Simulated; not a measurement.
Results of r²SCAN (PAW) for zinc-blende ZnTe.

Settings: plane-wave cutoff 600 eV, 10×10×10 k mesh, scalar-relativistic PAW data made under PBE.

Computed at the level's own relaxed cell.

```
ZnTe
1.0
    0.00000     3.05678     3.05678
    3.05678     0.00000     3.05678
    3.05678     3.05678     0.00000
Zn Te
1 1
Cartesian
  0.00000   0.00000   0.00000
  4.58517   4.58517   4.58517
```

Question: Give the elastic tensor (Voigt notation, GPa, ions relaxed, in the Cartesian axes of the cell as printed).

Answer: 
```
   71.6    38.8    38.8     0.0     0.0     0.0
   38.8    71.6    38.8     0.0     0.0     0.0
   38.8    38.8    71.6     0.0     0.0     0.0
    0.0     0.0     0.0    33.7     0.0     0.0
    0.0     0.0     0.0     0.0    33.7     0.0
    0.0     0.0     0.0     0.0     0.0    33.7
```

Measured, for comparison: elastic constant C11 71.1 GPa, elastic constant C12 40.7 GPa, elastic constant C44 31.3 GPa (temperature not stated, no zero-point or thermal correction; as tabulated in Oses et al. (2018), arXiv:1811.08464). Computed less measured: elastic constant C11 +0.7 %, elastic constant C12 -4.7 %, elastic constant C44 +8 %. A static lattice is as a rule a little smaller and stiffer than an uncorrected measurement, which can account for part of this in the elastic constant C11.

Computed values are for the static lattice.
